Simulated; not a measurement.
According to PBEsol in a plane-wave PAW code, SrO in the rock salt structure (Fm-3m) relaxes to a = 5.123 Å. Sr has 6 nearest neighbours from 2.56 Å (octahedral); O has 6 nearest neighbours from 2.56 Å (octahedral). Its formation energy from the elements is -2774 meV/atom, with no fitted shifts.

The Kohn–Sham gap is 3.20 eV (indirect). The valence maximum lies at Γ and the conduction minimum at X (3 equivalent valleys). The screened hybrid HSE06 puts the gap at 4.79 eV. Gap from PBEsol with spin–orbit coupling: 3.18 eV. Electrons at the band edge weigh 0.39, 0.39, 1.2 mₑ (principal values).

The bulk modulus is 93.8 GPa. The relaxed-ion elastic constants in GPa are C11 = 184, C12 = 48.8, C44 = 54.8. The elastic constants imply a Debye temperature near 440 K. Perturbation theory gives ε∞ = 3.87. Born charges are Sr +2.46, O -2.46 e.

Measured, for comparison: a (Å) 5.160 [room temperature; 300 K; as given in Juan A. Santana, Jaron T. Krogel, Paul R. C. Kent et al., The Journal of Chemical Physics (2016), arXiv:1608.06321] against 5.123; B₀ (GPa) 91.0 [room temperature; 300 K; as given in Juan A. Santana, Jaron T. Krogel, Paul R. C. Kent et al., The Journal of Chemical Physics (2016), arXiv:1608.06321] against 93.8; K_Hill (GPa) 91.2 [temperature not stated; as given in Cormac Toher, Corey Oses, Jose J. Plata et al., Physical Review Materials (2017), arXiv:1611.05714] against 93.9. The calculation is for a static lattice.

The cell was relaxed with PBEsol under the symmetry of its start. The references are the lowest solids computed at this level, not always the standard phases (solids in place of the gases). Scalar-relativistic: spin–orbit coupling is off unless named, which matters more the heavier the elements.

Potentials: the earlier of the program's two PAW sets. The files were generated under PBE; for other functionals the program regenerates the frozen cores, and for LDA and PBEsol the local potential too.
